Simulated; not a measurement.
**Defect calculation, host BP**

Theory: DFT PBE, scalar-relativistic, plane waves, PAW. Settings: 420 eV cutoff, 2×2×2 k-mesh, shifted by half a step, Gaussian smearing of 0.01 eV, collinear spin in charge +1, +3 alone.

Host crystal, relaxed:

```
CELL_PARAMETERS angstrom
0.00000 2.27410 2.27410
2.27410 0.00000 2.27410
2.27410 2.27410 0.00000
ATOMIC_POSITIONS crystal
B 0.00000 0.00000 0.00000
P 0.25000 0.25000 0.25000
```

Supercell of 32 atoms, rows in host cell vectors: 1 -3 1; -3 1 1; 1 1 -3. Atoms relax at the host's cell from a start displaced at random by 0.06 Å near the defect, so other minima may exist. The cell is small, so energies carry finite-size errors of tenths of an eV. The host's Kohn–Sham gap is 1.25 eV. Atoms are taken from and returned to the elements' standard states. Charged cells are corrected for image charges with the computed static dielectric tensor (mean 9.3) and aligned with the host's potential at far atoms (alignment terms reach 0.32 eV). No band-filling term is added, and the Fermi level counts from the host's valence band top.

Starting moments were lost in some runs.

The defect is an interstitial at (0.750, 0.750, 0.750) of the host cell.

| charge | E_f at the valence band top (eV) | over the neutral state (eV) | moment (μB) | largest move (Å) | atoms near the site |
| --- | --- | --- | --- | --- | --- |
| +3 | 8.18 | 2.49 | 0.00 | 1.27 | 2 B at 1.54 Å, 1 P at 1.69 Å |
| +2 | 6.36 | 0.67 | 0.00 | 1.30 | 2 B at 1.55 Å, 1 P at 1.68 Å |
| +1 | 5.58 | -0.11 | 0.00 | 1.31 | 2 B at 1.56 Å, 1 P at 1.67 Å |
| 0 | 5.69 | 0.00 | 0.00 | 1.32 | 1 B at 1.56 Å, 1 B at 1.57 Å, 1 P at 1.67 Å |

Among the charges computed the stable one is +1 at the valence band top, changing to 0 at 0.11 eV. In charge +3, +2 the extra carrier would gain by moving to a band edge of the host, so it isn't bound in the gap. In charge +3, +1, 0 the cell has partly filled bands: a level of the defect may be part filled, the carrier may sit in the host's bands, or levels may cross between the k points, so transitions that involve it are doubtful. Other sites of the defect weren't tried.

Which element is it? Judge by the nearest distance in charge 0 and covalent radii.
A. Mg
B. C
C. Cr
D. Sn
E. Li

B. The nearest neighbour is B at 1.56 Å, and the summed covalent radii with B are 1.60 Å for C, 2.23 Å for Cr, 2.12 Å for Li, 2.25 Å for Mg, 2.23 Å for Sn, so C fits best. Bonds can miss such sums by a tenth of an ångström or more.

Run times: 8 of the runs behind this (inputs of 4 to 33 atoms) took 0.82 to 89 s of wall time each (median 16 s), on 1 to 8 threads of AMD EPYC 7B13 (Zen 3) or Arm Neoverse V2 (where recorded). Of these: PBE single point (32 atoms), 1.7 s on 4 threads; PBE relaxation (4 runs, 33 atoms), 26 to 89 s each on 4 threads. Launch command of the longest: `dft run input.yaml --threads 4 --pin off --max-ram 10240MiB --backend cpu --events-out ev --progress --plain --runs-dir out`. Each time covers all that its run computed. Some machines were shared, and the program was a development build.
